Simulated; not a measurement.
According to plane-wave PAW LDA, CsI in the CsCl type structure (Pm-3m) relaxes to a = 4.401 Å. Cs has 8 nearest neighbours from 3.81 Å (cubic); I has 8 nearest neighbours from 3.81 Å (cubic). Its formation energy from the elements is -1.59 eV/atom, with no fitted shifts.

It is gapped at this level: 3.80 eV (indirect). The valence maximum lies at M and the conduction minimum at Γ. The hole mass is 0.32, 2.2, 2.2 mₑ (principal values).

The bulk modulus is 17.0 GPa.

Measured, for comparison: gap (eV) 6.20 [temperature not stated; as given in arXiv:cond-mat/9809176] against 3.80 (no spin–orbit coupling); ΔH_f (eV/atom) -1.80 [room temperature; 298 K; as given in Amanda Wang, Ryan Kingsbury, Matthew McDermott et al., Scientific Reports (2021), doi:10.1038/s41598-021-94550-5] against -1.59. The calculation is for a static lattice.

Symmetry was held in the LDA relaxation. The references are the lowest solids computed at this level, not always the standard phases. Scalar-relativistic: spin–orbit coupling is off unless named, which matters more the heavier the elements.

Potentials: the later of the program's two PAW sets.
